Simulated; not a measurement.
## MgS: computed property card

MgS:
```
CELL_PARAMETERS angstrom
      0.00000     2.60155     2.60155
      2.60155     0.00000     2.60155
      2.60155     2.60155     0.00000
ATOMIC_POSITIONS crystal
  Mg 0.00000 0.00000 0.00000
  S  0.50000 0.50000 0.50000
```

Space group Fm-3m (No. 225), rock salt; conventional cell a = 5.203 Å, b = 5.203 Å, c = 5.203 Å, α = 90.00°, β = 90.00°, γ = 90.00°.

Method: DFT-r²SCAN with PAW potentials. Geometry: relaxed at this level of theory. Other levels are named where they apply.

Cell and energy:

* **Volume per atom**: 17.61 Å³
* **Density**: 2.66 g/cm³
* **Formation energy from the elements (no fitted shifts)**: -1.68 eV/atom

Electronic structure:

* **Band gap**: 3.46 eV (indirect)
* **Valence-band maximum**: at Γ
* **Conduction-band minimum**: at X (3 equivalent valleys)
* **Smallest direct gap on the standard path**: 4.64 eV
* **Electron effective mass**: 0.30, 0.30, 0.52 mₑ (principal values)
* **Hole effective mass, band 1 of 3 at the edge**: 0.93 along [100], 7.8 along [110], 2.3 along [111] (mₑ)
* **Hole effective mass, band 2 of 3 at the edge**: 0.93 along [100], 0.93 along [110], 2.3 along [111] (mₑ)
* **Hole effective mass, band 3 of 3 at the edge**: 0.28 along [100], 0.22 along [110], 0.21 along [111] (mₑ)
* **HSE06 gap on the r²SCAN cell**: 3.80 eV

Mechanics:

Bulk modulus (Birch–Murnaghan fit): 79.8 GPa
Pressure derivative B′: 4.0
Elastic constants (relaxed ions, GPa): C11 = 151, C12 = 44.1, C44 = 60.3
Mechanical stability: stable (all eigenvalues of C positive)
Hill bulk and shear moduli: 79.8 and 57.5 GPa
Young's modulus: 139 GPa
Poisson's ratio: 0.21
Debye temperature from the elastic constants: 588 K

Charges:

- Bader charges: Mg +1.71, S -1.71 e

Measured values beside these (the calculation is for a static lattice, so differences also hold thermal and zero-point effects unless the basis says static lattice):

| quantity | measured | r²SCAN | basis and source |
|---|---|---|---|
| a (Å) | 5.188 | 5.203 | static lattice; 0 K; corrected for zero-point motion; as given in Tamar Goldzak, Xiao Wang, Hong-Zhou Ye et al., The Journal of Chemical Physics (2022), arXiv:2208.04865 |
| B₀ (GPa) | 81.0 | 79.8 | static lattice; 0 K; corrected for zero-point motion; as given in Tamar Goldzak, Xiao Wang, Hong-Zhou Ye et al., The Journal of Chemical Physics (2022), arXiv:2208.04865 |
| ΔH_f (eV/atom) | -1.79 | -1.68 | room temperature; 298 K; as given in Yubo Zhang, Daniil A. Kitchaev, Julia Yang et al., npj Computational Materials (2018), doi:10.1038/s41524-018-0065-z |

The r²SCAN relaxation kept the symmetry of its start. The references are the lowest solids computed at this level, not always the standard phases.

Potentials: the later of the program's two PAW sets.
